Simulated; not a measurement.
TlCl (CsCl type, space group No. 221), LDA in a plane-wave PAW code, all energies at zero smearing, with the estimated change up to a 700 eV cutoff added, with one set of potentials and settings (totals compare only within such a set). Cell of 2 atoms (1 Tl, 1 Cl): -12192.456 eV.

| element | reference phase | E (eV/atom) |
|---|---|---|
| Tl | P6_3/mmc, 2 atoms in the cell | -11146.5895 |
| Cl | Cmce, 4 atoms in the cell | -1044.0601 |

Formation energy per atom, worked out: (-12192.456 − 1×(-11146.5895) − 1×(-1044.0601))/2 = -0.903 eV/atom (-87 kJ per mol of atoms), at 0 K, without zero-point energy or fitted corrections.

Measured, for comparison: ΔH_f (eV/atom) -1.06 [room temperature; 298 K; as given in Amanda Wang, Ryan Kingsbury, Matthew McDermott et al., Scientific Reports (2021), doi:10.1038/s41598-021-94550-5] against -0.90. The calculation is for a static lattice.

Space group Pm-3m (CsCl type). The LDA relaxation kept the symmetry of its start; phonons on a q-mesh show no instability. The volume moved by -15 % from the start of the relaxation. The volume fell by over 15 % from the filed cell, which may lack light atoms or belong to other conditions. The references are the lowest solids computed at this level, not always the standard phases (solids in place of the gases). Spin–orbit coupling is left out wherever it is not named.

Potentials: the later of the program's two PAW sets.
